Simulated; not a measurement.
# AlNH (sextet): correlated methods under varied settings

Aim: run AlNH (sextet) at one geometry under a spread of methods and options, and see what each costs and gives.

Program: an electronic-structure code, Gaussian basis. Level of theory: the settings change from run to run. These are calculated values, not measurements.

18 further runs of the same task are left out: 3 for a known fault of the program, 5 that didn't finish, 10 set aside as unsound or not needed.

## 1. The geometry

The geometry is a PBE0/def2-TZVP stationary point (not a proven minimum) of the parent state, kept for this charge and spin.

3 atoms, charge 0, spin multiplicity 6.

Atoms are counted from 1 here; the program's logs count them from 0.

Bond lengths: Al1–N2 1.919 Å, Al1–H3 1.612 Å. Angles: N2–Al1–H3 112.5°.

## 2. HF/6-31G

Contents of in.yaml:

```yaml
crystal:
  periodic: [false, false, false]
  atoms:
    - {symbol: Al, position_ang: [0.000000, -0.104664, 0.617425]}
    - {symbol: N, position_ang: [0.000000, 0.107524, -1.289743]}
    - {symbol: H, position_ang: [0.000000, 1.307572, 1.394905]}
basis:
  gaussian: {orbitals: 6-31G}
magnetization: {spin_polarized: false, initial_magnetization: 5}
hamiltonian: {xc: hf}
accuracy: high
output: {forces: true, orbitals: {seedname: orbitals}}
```

Launch:

```sh
$ dft run in.yaml --threads 1 --pin off --events-out ev --progress --plain --max-ram 2393MiB
```

Output:

```text
Functional definition: HF
  name "HF"
  cite "Fock, Z. Phys. 61, 126 (1930) doi:10.1007/BF01340294"
  parent pbe
  exchange = exact_x
  correlation = 0
544 factors; integrals over basis functions are off by at most 2.4e-9 eV
mean field evaluation 1: about -8071.6202 eV, gradient 1.3e1 eV
mean field evaluation 2: about -8071.6995 eV, gradient 1.3e1 eV
mean field evaluation 4: about -8073.4260 eV, gradient 3.4e0 eV
mean field evaluation 8: about -8073.6748 eV, gradient 7.6e-1 eV
mean field evaluation 16: about -8073.6806 eV, gradient 1.3e-8 eV
mean field -8073.68057014 eV, -296.7022884153 hartree, gradient 2.2e-8 eV, S^2 8.750000; 0 other end points of the search recorded, 0 dependent functions left out
the calculation of the forces begins
reference -8073.68057014 eV, -296.7022884153 hartree; 13, 8 occupied and 11, 16 virtual orbitals, 544 factors
Total energy: -8073.68057014 eV, -296.7022884153 hartree
Atom 0 at     0.000000    -0.104664     0.617425 Å, force    -0.000000    -1.042231     5.242443 eV/Å
Atom 1 at     0.000000     0.107524    -1.289743 Å, force    -0.000000     0.950757    -4.717672 eV/Å
Atom 2 at     0.000000     1.307572     1.394905 Å, force    -0.000000     0.091474    -0.524771 eV/Å
Dipole moment:     0.000000    -0.034287    -0.748352 e Å
```

It took 0.36 s on 1 thread of Arm Neoverse V2, shared host.

## 3. NEVPT2(9,7)/6-31G

Edit in.yaml of step 2 so:

```diff
@@ -9,4 +9,4 @@
 magnetization: {spin_polarized: false, initial_magnetization: 5}
-hamiltonian: {xc: hf}
-accuracy: high
-output: {forces: true, orbitals: {seedname: orbitals}}
+correlation: {method: sc_nevpt2, electrons: outside_noble_gas, active_space: {window: {electrons: 9, orbitals: 7}}}
+scf: {lower_state_search: full}
+output: {forces: true}
```

Same command.

Output:

```text
Functional definition: HF
  name "HF"
  cite "Fock, Z. Phys. 61, 126 (1930) doi:10.1007/BF01340294"
  parent pbe
  exchange = exact_x
  correlation = 0
302 factors; integrals over basis functions are off by at most 1.5e-4 eV
mean field evaluation 1: about -8071.6358 eV, gradient 1.3e1 eV
mean field evaluation 2: about -8071.6999 eV, gradient 1.3e1 eV
mean field evaluation 4: about -8073.4262 eV, gradient 3.4e0 eV
mean field evaluation 8: about -8073.6749 eV, gradient 7.4e-1 eV
mean field evaluation 16: about -8073.6804 eV, gradient 1.3e-6 eV
mean field evaluation 32: about -8019.4160 eV, gradient 1.1e2 eV
mean field evaluation 64: about -8073.6786 eV, gradient 1.2e-1 eV
mean field evaluation 96: about -8070.7170 eV, gradient 5.5e0 eV
mean field evaluation 128: about -8071.2989 eV, gradient 2.8e-1 eV
mean field evaluation 160: about -8071.3011 eV, gradient 1.1e-2 eV
mean field -8073.68037056 eV, -296.7022810809 hartree, gradient 1.4e-6 eV, S^2 8.750000; 5 other end points of the search recorded, 0 dependent functions left out
reference -8073.68037056 eV, -296.7022810809 hartree; 13, 8 occupied and 11, 16 virtual orbitals, 302 factors
state -8073.68504845 eV, -296.7024529904 hartree
state -8073.68504845 eV, -296.7024529904 hartree; corrected -8074.88874792 eV, -296.7466881299 hartree
the calculation of the forces begins
Total energy: -8074.88874792 eV, -296.7466881299 hartree
Atom 0 at     0.000000    -0.104664     0.617425 Å, force     0.000000    -1.261274     5.080533 eV/Å
Atom 1 at     0.000000     0.107524    -1.289743 Å, force     0.000000     0.959046    -4.650503 eV/Å
Atom 2 at     0.000000     1.307572     1.394905 Å, force    -0.000000     0.302228    -0.430030 eV/Å
Dipole moment:     0.000000     0.006955    -0.692623 e Å
```

Run time: 0.48 s. Hardware: 1 thread of Arm Neoverse V2, shared host.

From the report: 11 determinants; active occupations 2.00, 2.00, 1.00, 1.00, 1.00, 1.00, 1.00.

## 4. BCCD(T) on ROHF/6-31G

Contents of in.yaml:

```yaml
crystal:
  periodic: [false, false, false]
  atoms:
    - {symbol: Al, position_ang: [0.000000, -0.104664, 0.617425]}
    - {symbol: N, position_ang: [0.000000, 0.107524, -1.289743]}
    - {symbol: H, position_ang: [0.000000, 1.307572, 1.394905]}
basis:
  gaussian: {orbitals: 6-31G, point_charges: [{charge: -0.50, position_ang: [4.545, -0.301, 0.796]}]}
magnetization: {spin_polarized: false, initial_magnetization: 5}
correlation: {method: bccd_t, electrons: all}
output: {forces: true}
```

Same command.

Output:

```text
Functional definition: HF
  name "HF"
  cite "Fock, Z. Phys. 61, 126 (1930) doi:10.1007/BF01340294"
  parent pbe
  exchange = exact_x
  correlation = 0
302 factors; integrals over basis functions are off by at most 1.5e-4 eV
mean field evaluation 1: about -8071.5630 eV, gradient 1.3e1 eV
mean field evaluation 2: about -8071.6285 eV, gradient 1.3e1 eV
mean field evaluation 4: about -8073.3439 eV, gradient 3.4e0 eV
mean field evaluation 8: about -8073.5969 eV, gradient 7.6e-1 eV
mean field evaluation 16: about -8073.6025 eV, gradient 1.7e-6 eV
mean field evaluation 32: about -8071.3184 eV, gradient 2.0e0 eV
mean field evaluation 64: about -8066.5386 eV, gradient 2.5e0 eV
mean field evaluation 96: about -8072.2820 eV, gradient 3.5e0 eV
mean field -8073.60254255 eV, -296.6994209542 hartree, gradient 1.7e-6 eV, S^2 8.750000; 1 other end points of the search recorded, 0 dependent functions left out
mean field evaluation 128: about -8072.6234 eV, gradient 8.5e0 eV
determinant -8073.60254255 eV, -296.6994209542 hartree, with singles and doubles -8075.67651170 eV, -296.7756379149 hartree
determinant -8071.38474654 eV, -296.6179184543 hartree, with singles and doubles -8073.61583271 eV, -296.6999093587 hartree
reference -8073.60254255 eV, -296.6994209542 hartree; 13, 8 occupied and 11, 16 virtual orbitals, 302 factors
second order -1.42801570 eV of doubles, -0.06742002 eV of singles
cycle   1  -2.07999974 eV  change   -6.0e-3 eV  update   1.3e-2
cycle   2  -2.07626128 eV  change    3.7e-3 eV  update   4.7e-3
cycle   3  -2.07367877 eV  change    2.6e-3 eV  update   2.9e-3
cycle   4  -2.07390316 eV  change   -2.2e-4 eV  update   1.6e-3
cycle   5  -2.07471022 eV  change   -8.1e-4 eV  update   8.5e-4
cycle   6  -2.07521897 eV  change   -5.1e-4 eV  update   3.7e-4
cycle   7  -2.07536070 eV  change   -1.4e-4 eV  update   1.2e-4
cycle   8  -2.07536064 eV  change    5.4e-8 eV  update   5.0e-5
cycle   9  -2.07535235 eV  change    8.3e-6 eV  update   1.9e-5
cycle  10  -2.07534761 eV  change    4.7e-6 eV  update   7.7e-6
cycle  11  -2.07534906 eV  change   -1.5e-6 eV  update   3.6e-6
cycle  12  -2.07534924 eV  change   -1.8e-7 eV  update   1.6e-6
cycle  13  -2.07534869 eV  change    5.5e-7 eV  update   7.3e-7
perturbative correction -0.03806431 eV, -0.0013988375 hartree
the calculation of the forces begins
Total energy: -8075.71595554 eV, -296.7770874494 hartree
Atom 0 at     0.000000    -0.104664     0.617425 Å, force    -0.144966    -1.689793     4.745650 eV/Å
Atom 1 at     0.000000     0.107524    -1.289743 Å, force     0.092962     0.937856    -4.530842 eV/Å
Atom 2 at     0.000000     1.307572     1.394905 Å, force     0.009678     0.746418    -0.179117 eV/Å
Dipole moment:     0.138325     0.049319    -0.567949 e Å
```

Run time: 1.9 s. Hardware: 1 thread of Arm Neoverse V2, shared host.

From the report: correlation -2.1134 eV; largest double amplitude 0.06.

## 5. MRCISD+Q(9,7)/6-31G

Contents of in.yaml:

```yaml
crystal:
  periodic: [false, false, false]
  atoms:
    - {symbol: Al, position_ang: [0.000000, -0.104664, 0.617425]}
    - {symbol: N, position_ang: [0.000000, 0.107524, -1.289743]}
    - {symbol: H, position_ang: [0.000000, 1.307572, 1.394905]}
basis:
  gaussian: {orbitals: 6-31G}
magnetization: {spin_polarized: false, initial_magnetization: 5}
correlation: {method: fic_mrcisd_q, electrons: outside_noble_gas, active_space: {window: {electrons: 9, orbitals: 7}}}
scf: {lower_state_search: light}
```

The command is unchanged.

Output:

```text
Functional definition: HF
  name "HF"
  cite "Fock, Z. Phys. 61, 126 (1930) doi:10.1007/BF01340294"
  parent pbe
  exchange = exact_x
  correlation = 0
302 factors; integrals over basis functions are off by at most 1.5e-4 eV
mean field evaluation 1: about -8071.6358 eV, gradient 1.3e1 eV
mean field evaluation 2: about -8071.6999 eV, gradient 1.3e1 eV
mean field evaluation 4: about -8073.4262 eV, gradient 3.4e0 eV
mean field evaluation 8: about -8073.6749 eV, gradient 7.4e-1 eV
mean field evaluation 16: about -8073.6804 eV, gradient 1.3e-6 eV
mean field -8073.68037056 eV, -296.7022810809 hartree, gradient 1.4e-6 eV, S^2 8.750000; 0 other end points of the search recorded, 0 dependent functions left out
reference -8073.68037056 eV, -296.7022810809 hartree; 13, 8 occupied and 11, 16 virtual orbitals, 302 factors
state -8073.68504845 eV, -296.7024529904 hartree
contracted CI cycle   1: correlation 0.00000000 eV, 0.0000000000 hartree, residual 9.89e0 eV
contracted CI cycle   2: correlation -1.75119128 eV, -0.0643550925 hartree, residual 1.71e0 eV
contracted CI cycle   3: correlation -1.82083682 eV, -0.0669145189 hartree, residual 6.17e-1 eV
contracted CI cycle   4: correlation -1.83002216 eV, -0.0672520740 hartree, residual 1.57e-1 eV
contracted CI cycle   5: correlation -1.83067520 eV, -0.0672760727 hartree, residual 3.94e-2 eV
contracted CI cycle   6: correlation -1.83071313 eV, -0.0672774665 hartree, residual 9.59e-3 eV
contracted CI cycle   7: correlation -1.83071548 eV, -0.0672775528 hartree, residual 3.16e-3 eV
contracted CI cycle   8: correlation -1.83071573 eV, -0.0672775622 hartree, residual 1.02e-3 eV
state -8073.68504845 eV, -296.7024529904 hartree; corrected -8075.60318246 eV, -296.7729431148 hartree
Total energy: -8075.60318246 eV, -296.7729431148 hartree
```

It took 0.6 s on 1 thread of Arm Neoverse V2, shared host.

From the report: 11 determinants; active occupations 2.00, 2.00, 1.00, 1.00, 1.00, 1.00, 1.00.

## 6. NEVPT2(5,6)/def2-mTZVP

Contents of in.yaml:

```yaml
crystal:
  periodic: [false, false, false]
  atoms:
    - {symbol: Al, position_ang: [0.000000, -0.104664, 0.617425]}
    - {symbol: N, position_ang: [0.000000, 0.107524, -1.289743]}
    - {symbol: H, position_ang: [0.000000, 1.307572, 1.394905]}
basis:
  gaussian: {orbitals: def2-mTZVP}
magnetization: {spin_polarized: false, initial_magnetization: 5}
correlation: {method: sc_nevpt2, electrons: outside_noble_gas, active_space: {window: {electrons: 5, orbitals: 6}}}
```

The command is unchanged.

Output:

```text
Functional definition: HF
  name "HF"
  cite "Fock, Z. Phys. 61, 126 (1930) doi:10.1007/BF01340294"
  parent pbe
  exchange = exact_x
  correlation = 0
382 factors; integrals over basis functions are off by at most 1.2e-3 eV
mean field evaluation 1: about -8072.9188 eV, gradient 1.3e1 eV
mean field evaluation 2: about -8072.9854 eV, gradient 1.3e1 eV
mean field evaluation 4: about -8074.7843 eV, gradient 3.7e0 eV
mean field evaluation 8: about -8075.0857 eV, gradient 1.1e0 eV
mean field evaluation 16: about -8075.1026 eV, gradient 1.5e-6 eV
mean field -8075.10255436 eV, -296.7545453716 hartree, gradient 2.3e-6 eV, S^2 8.750000; 0 other end points of the search recorded, 0 dependent functions left out
reference -8075.10255436 eV, -296.7545453716 hartree; 13, 8 occupied and 31, 36 virtual orbitals, 382 factors
state -8075.10255436 eV, -296.7545453716 hartree
state -8075.10255436 eV, -296.7545453716 hartree; corrected -8078.10342297 eV, -296.8648252590 hartree
WARN: 1 active orbitals are nearly empty or full. The corrections depend on them more than the energy does, and are more stable in an active space without them
Total energy: -8078.10342297 eV, -296.8648252590 hartree
```

It took 0.72 s on 1 thread of Arm Neoverse V2, shared host.

From the report: 4 determinants; active occupations 1.00, 1.00, 1.00, 1.00, 1.00, 0.00. The report marks this result as in doubt.

(Continued in part 2 of 2.)
